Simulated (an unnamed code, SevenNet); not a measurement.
# Ladder of methods for the lattice constant a of rock-salt YN

Reference value: 4.877 Å (measured, temperature not stated, no zero-point or thermal correction; as tabulated in Soto et al. (2007), arXiv:cond-mat/0703568).

| level (code) | value (Å) |
|---|---|
| SevenNet-0 | 4.920 |
| PBE (unnamed code) | … |
| r²SCAN-D4 (unnamed code) | 4.883 |
| HSE06 (unnamed code) | 4.882 |
| Hartree–Fock (unnamed code) | 4.961 |

Fill in the missing entries.


- PBE (unnamed code), value (Å): 4.906

Differences against the reference: SevenNet-0 +0.88 %, PBE +0.59 %, r²SCAN-D4 +0.12 %, HSE06 +0.10 %, Hartree–Fock +1.72 %.

The reference's temperature isn't stated, so close values are not ranked against it. Off by more than 1.25 %, or 1.75 % on the side where a correction would as a rule narrow the miss (bounds picked here): Hartree–Fock (+1.72 %).

The reference isn't brought to a static lattice, while the calculations are for one, so the differences are not the levels' errors alone. A static lattice is as a rule a little smaller than the measured one.  Cutoffs and k meshes differ between the levels. The unnamed code's density-functional and Hartree–Fock values are scalar-relativistic unless marked +SOC, with PAW data made under PBE.

Machine-learned potentials (SevenNet-0) are trained on DFT data: a solid inside that data is no test of them.

Differences are worked out from the printed values.
